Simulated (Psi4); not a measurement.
# SF2 (sulfur difluoride): BHLYP/def2-TZVP

Aim: the vertical ionisation energy of SF2 (sulfur difluoride) at BHLYP/def2-TZVP, from 2 runs. 

The calculation is run with Psi4 1.11.

**The experiment to reproduce.**

From NIST CCCBDB, for the gas: dipole moment 1.05 D.

How close the calculation comes is told below.

### Step 1. The molecule

SF2: 3 atoms, total charge 0, spin state singlet. SMILES: `FSF`. The coordinates come from a PBE0-D4/def2-TZVP relaxation.

Bond lengths: F1–S2 1.590 Å, S2–F3 1.590 Å. Angles: F1–S2–F3 98.6°.

### Step 2. Energy and forces at BHLYP/def2-TZVP

input.json reads:

```json
{
 "schema_name": "qcschema_input",
 "schema_version": 1,
 "molecule": {
  "schema_name": "qcschema_molecule",
  "schema_version": 2,
  "symbols": ["F", "S", "F"],
  "geometry": [0.83174406, 2.10978473, 0.69050593, -1.13759623, 0.23910705, -0.59573616, 0.30583328, -2.34887288, -0.09476977],
  "molecular_charge": 0,
  "molecular_multiplicity": 1,
  "fix_symmetry": "c1",
  "fix_com": true,
  "fix_orientation": true
 },
 "driver": "gradient",
 "model": {
  "method": "bhhlyp",
  "basis": "def2-TZVP"
 },
 "keywords": {
  "puream": true,
  "e_convergence": 1e-09,
  "d_convergence": 1e-08,
  "scf_type": "pk",
  "dft_radial_points": 99,
  "dft_spherical_points": 590
 }
}
```

Run with:

```bash
$ psi4 --qcschema input.json -n 1 --memory 2200MB
```

stdout:

```text
[...]
  Running in c1 symmetry.
[...]
  Nuclear repulsion =  113.601141045020313
[...]
  Multiplicity = 1
[...]
  Nalpha       = 17
  Nbeta        = 17
[...]
    Number of basis functions: 99
[...]
   @RKS iter   1:  -597.80409912469531   -2.47353e-01   4.30625e-03 ADIIS/DIIS
[...]
   @RKS iter  11:  -597.85030075268890   -1.25056e-12   3.48442e-09 DIIS
[...]
    Orbital Energies [Eh]
    ---------------------
    Doubly Occupied:
       1A    -90.195401     2A    -25.355525     3A    -25.355517
       4A     -8.463291     5A     -6.323201     6A     -6.319805
       7A     -6.309882     8A     -1.433440     9A     -1.392148
      10A     -0.845205    11A     -0.659511    12A     -0.622398
      13A     -0.612789    14A     -0.567272    15A     -0.544775
      16A     -0.509215    17A     -0.316721
[...]
  @RKS Final Energy:  -597.85030075268890
   => Energetics <=
    Nuclear Repulsion Energy =            113.6011410450203130
    One-Electron Energy =               -1054.0499665456534331
    Two-Electron Energy =                 366.5959068586143417
    DFT Exchange-Correlation Energy =     -23.9973821106700100
    Empirical Dispersion Energy =           0.0000000000000000
    VV10 Nonlocal Energy =                  0.0000000000000000
    Total Energy =                       -597.8503007526887814
[...]
 Multipole Moments:
 ------------------------------------------------------------------------------------
     Multipole            Electronic (a.u.)      Nuclear  (a.u.)        Total (a.u.)
 ------------------------------------------------------------------------------------
 L = 1.  Multiply by 2.5417464519 to convert [e a0] to [Debye]
 Dipole X            :          7.5235023           -7.9633436           -0.4398413
 Dipole Y            :         -1.5814811            1.6739194            0.0924384
 Dipole Z            :          3.9398149           -4.1701531           -0.2303382
 Magnitude           :                                                    0.5050356
[...]
  -Total Gradient:
     Atom            X                  Y                   Z
    ------   -----------------  -----------------  -----------------
       1        0.005430727534     0.006833428617     0.003733874292
       2       -0.008987917146     0.001886947575    -0.004707056508
       3        0.003593563767    -0.008728017661     0.000992231144
[...]
```

The result, in JSON:

```text
{
 "driver": "gradient",
 "model": {
  "method": "bhhlyp",
  "basis": "def2-TZVP"
 },
 "success": true,
 "return_result": [0.0054307275335039595, 0.006833428616568771, 0.0037338742922174775, -0.008987917146128482, 0.0018869475752183729, -0.0047070565075086335, 0.003593563767432792, -0.00872801766133488, 0.0009922311442248366],
 "properties": {
  "calcinfo_nbasis": 99,
  "calcinfo_nmo": 99,
  "calcinfo_nalpha": 17,
  "calcinfo_nbeta": 17,
  "calcinfo_natom": 3,
  "nuclear_repulsion_energy": 113.60114104502031,
  "return_energy": -597.8503007526889,
  "return_gradient": [0.0054307275335039595, 0.006833428616568771, 0.0037338742922174775, -0.008987917146128482, 0.0018869475752183729, -0.0047070565075086335, 0.003593563767432792, -0.00872801766133488, 0.0009922311442248366],
  "scf_one_electron_energy": -1054.0499665456534,
  "scf_two_electron_energy": 366.59590685861434,
  "scf_xc_energy": -23.99738211067001,
  "scf_dipole_moment": [-0.43984134953180565, 0.09243836935554128, -0.23033822828310146],
  "scf_total_energy": -597.8503007526889,
  "scf_total_gradient": [0.0054307275335039595, 0.006833428616568771, 0.0037338742922174775, -0.008987917146128482, 0.0018869475752183729, -0.0047070565075086335, 0.003593563767432792, -0.00872801766133488, 0.0009922311442248366],
  "scf_iterations": 11
 }
}
```

Run time: 23 s. Hardware: 1 thread of Intel Xeon at 2.50GHz (Skylake/Cascade Lake), shared host; peak memory 0.78 GiB.

### Step 3. The doublet cation

calc.py reads:

```python
import psi4

psi4.set_memory('2200 MB')
psi4.set_num_threads(1)
psi4.set_output_file('output.dat', False)

geom = psi4.geometry("""
1 2
F      0.440140     1.116450     0.365400
S     -0.601990     0.126530    -0.315250
F      0.161840    -1.242970    -0.050150
symmetry c1
no_reorient
no_com
""")

psi4.set_options({
    'basis': 'def2-TZVP',
    'reference': 'uks',
    'puream': True,
    'e_convergence': 1e-09,
    'd_convergence': 1e-08,
    'scf_type': 'pk',
    'dft_radial_points': 99,
    'dft_spherical_points': 590,
    'maxiter': 100,
})

result, w = psi4.gradient("bhhlyp", molecule=geom, return_wfn=True)
psi4.oeprop(w, "MAYER_INDICES", "DIPOLE", "WIBERG_LOWDIN_INDICES", title="BHHLYP")
print('gradient / Eh bohr^-1')
print(result.np.round(6))
print(f'energy = {w.energy():.10f} Eh')
for k, v in sorted(psi4.core.scalar_variables().items()):
    print(f'{k:45s} {v:18.10f}')
```

Run with:

```bash
$ python calc.py
```

output.dat:

```text
[...]
  Running in c1 symmetry.
[...]
  Nuclear repulsion =  113.601141047721853
[...]
  Multiplicity = 2
[...]
  Nalpha       = 17
  Nbeta        = 16
[...]
    Number of basis functions: 99
[...]
   @UKS iter   1:  -597.38160691560950    1.75140e-01   4.80010e-03 ADIIS/DIIS
[...]
   @UKS iter  13:  -597.47247289709173   -9.20863e-12   8.01375e-09 DIIS
[...]
   @S^2 Observed:                7.588649526E-01
[...]
    Orbital Energies [Eh]
    ---------------------
    Alpha Occupied:
       1A    -90.616634     2A    -25.684710     3A    -25.684701
       4A     -8.872666     5A     -6.735472     6A     -6.728514
       7A     -6.724556     8A     -1.753793     9A     -1.707397
      10A     -1.198228    11A     -0.971031    12A     -0.943855
      13A     -0.937111    14A     -0.883540    15A     -0.847600
      16A     -0.836410    17A     -0.701934
    Alpha Virtual:
      18A     -0.339100    19A     -0.302835    20A      0.008567
      21A      0.024974    22A      0.044520    23A      0.058605
      24A      0.069133    25A      0.071374    26A      0.131330
[...]
  @UKS Final Energy:  -597.47247289709173
   => Energetics <=
    Nuclear Repulsion Energy =            113.6011410477218533
    One-Electron Energy =               -1042.4042835137199745
    Two-Electron Energy =                 355.1103866684940158
    DFT Exchange-Correlation Energy =     -23.7797170995875220
    Empirical Dispersion Energy =           0.0000000000000000
    VV10 Nonlocal Energy =                  0.0000000000000000
    Total Energy =                       -597.4724728970916203
[...]
  -Total Gradient:
     Atom            X                  Y                   Z
    ------   -----------------  -----------------  -----------------
       1        0.049939309156     0.043970691628     0.032230195316
       2       -0.087303052723     0.018347905148    -0.045719277741
       3        0.037400061824    -0.062326226437     0.013508102090
[...]
 Multipole Moments:
 ------------------------------------------------------------------------------------
     Multipole            Electronic (a.u.)      Nuclear  (a.u.)        Total (a.u.)
 ------------------------------------------------------------------------------------
 L = 1.  Multiply by 2.5417464519 to convert [e a0] to [Debye]
 Dipole X            :          6.7693239           -7.9633437           -1.1940198
 Dipole Y            :         -1.4229598            1.6739194            0.2509596
 Dipole Z            :          3.5448682           -4.1701531           -0.6252849
 Magnitude           :                                                    1.3710015
[...]
```

The script printed:

```text
gradient / Eh bohr^-1
[[ 0.049939  0.043971  0.03223 ]
 [-0.087303  0.018348 -0.045719]
 [ 0.0374   -0.062326  0.013508]]
energy = -597.4724728971 Eh
CURRENT ENERGY                                   -597.4724728971
CURRENT REFERENCE ENERGY                         -597.4724728971
DD SOLVATION ENERGY                                 0.0000000000
DFT FUNCTIONAL TOTAL ENERGY                      -597.4724728971
DFT TOTAL ENERGY                                 -597.4724728971
DFT VV10 ENERGY                                     0.0000000000
DFT XC ENERGY                                     -23.7797170996
GRID ELECTRONS ALPHA                               16.9999998043
GRID ELECTRONS BETA                                15.9999998509
GRID ELECTRONS TOTAL                               32.9999996552
NUCLEAR REPULSION ENERGY                          113.6011410477
ONE-ELECTRON ENERGY                             -1042.4042835137
PCM POLARIZATION ENERGY                             0.0000000000
PE ENERGY                                           0.0000000000
SCF ITERATION ENERGY                             -597.4724728971
SCF ITERATIONS                                     13.0000000000
SCF TOTAL ENERGY                                 -597.4724728971
TWO-ELECTRON ENERGY                               355.1103866685
XC GRID RADIAL POINTS                              99.0000000000
XC GRID SPHERICAL POINTS                          590.0000000000
XC GRID TOTAL POINTS                           167711.0000000000
```

It took 35 s on 1 thread of Intel Xeon at 2.50GHz (Skylake/Cascade Lake), shared host; peak memory 0.78 GiB.

### Step 4. Outcome

Level: BHLYP/def2-TZVP.

| quantity | value |
| --- | --- |
| singlet SF2: total energy | -597.85030 Eh |
| singlet SF2: dipole moment | 1.28 D |
| singlet SF2: HOMO energy | -8.62 eV |
| singlet SF2: LUMO energy | -0.49 eV |
| singlet SF2: HOMO–LUMO gap | 8.13 eV |
| singlet SF2: largest force on an atom | 0.531 eV/Å |
| doublet cation: total energy | -597.47247 Eh |
| doublet cation: HOMO energy (highest over α and β) | -19.10 eV |
| doublet cation: LUMO energy (lowest over α and β) | -11.96 eV |
| doublet cation: ⟨S²⟩ | 0.759 |
| doublet cation: largest force on an atom | 5.155 eV/Å |
| vertical ionisation energy (to the doublet cation) | 10.281 eV |

In words: Removing an electron at fixed nuclei costs 10.28 eV (992 kJ/mol). The largest force (singlet SF2) is 0.53 eV/Å: the shape isn't a stationary point for this species at this level. −ε(HOMO) before ionisation, 8.62 eV, is 1.66 eV below this ionisation energy. At BHLYP/def2-TZVP: The measured dipole moment is 1.05 D (NIST CCCBDB); the computed value is 0.23 D (22 %) too high.
